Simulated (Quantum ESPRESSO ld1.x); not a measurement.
# O³⁺ in [He] 2s2 2p1: an all-electron calculation

Wanted: eigenvalues, radial structure and energy terms of the oxygen ion O3+.

Method: scalar-relativistic Kohn-Sham, PBEsol, spin-unpolarised, spherical densities, point nucleus. Code: Quantum ESPRESSO ld1.x 7.5.

**1. The system**

- element: oxygen (Z = 8)
- charge: +3
- electrons: 5
- configuration: [He] 2s2 2p1

The outer shells:

O³⁺
```
[He] core
2s [↑↓]
2p [↑ ][  ][  ]
```

**2. Self-consistent calculation**

ld1.in reads:

```fortran
 &input
    zed=8.0,
    iswitch=1,
    rel=1,
    dft='PBESOL',
    config='[He] 2s2 2p1',
    verbosity='high',
    prefix='ld1',
    max_out_wfc=37,
    file_charge='ld1.rho',
 /
```

What does the calculation give?

As calculated:

| quantity | value |
| --- | --- |
| total energy | -70.9438 hartree |
| exchange-correlation share of it | 9.04 % |
| −T/E | 0.9994 |
| highest occupied level | 2p, -64.758 eV |
| most extended occupied level | 2s, <r> = 0.978 bohr |
| radius at density 0.001 e/bohr³ | 2.34 bohr |
| maxima of the radial density | 2 |
| ionisation energy, NIST | 77.414 (exp.) eV |

**Reading.** 2 principal shells are occupied and 2 maxima appear in the radial density. The top level binds by 64.758 eV, 84 % of the NIST ionisation energy of 77.414 eV; the potential of a semilocal functional falls off too fast, so its top eigenvalue is too shallow. Spin polarisation and multiplet splitting are left out.

**Sources of the measured values.**

NIST reports: ionisation energy of O³⁺ 77.4135 eV.

Cost: the calculation behind this took 0.94 s on one thread (processor not recorded).
